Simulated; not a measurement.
Ba (bcc (W type)): measured values beside static-lattice DFT from the program (plane waves, PAW), each functional on its own relaxed cell.

Basis and source of the measured values:
- a, V: static lattice; 0 K; as given in Gábor I. Csonka, John P. Perdew, Adrienn Ruzsinszky et al., Physical Review B (2009), arXiv:0903.4037
- B₀: static lattice; 0 K; corrected for temperature and zero-point phonon effects; as given in H. Levämäki, M. P. J. Punkkinen, K. Kokko et al., Physical Review B (2014), arXiv:1402.3671

```
quantity     measured    LDA
-----------  --------  -----
a (Å)           4.995  4.758
V (Å³/atom)     62.31  53.87
B₀ (GPa)          9.3   10.3
```

Errors where the measurement is reduced to the static lattice: a: LDA -4.7 %; V: LDA -13.5 %; B₀: LDA 10.0 %.

The cell was relaxed under the symmetry of its start. Spin–orbit coupling is left out wherever it is not named.

Potentials: the later of the program's two PAW sets.

The program is a plane-wave DFT code.
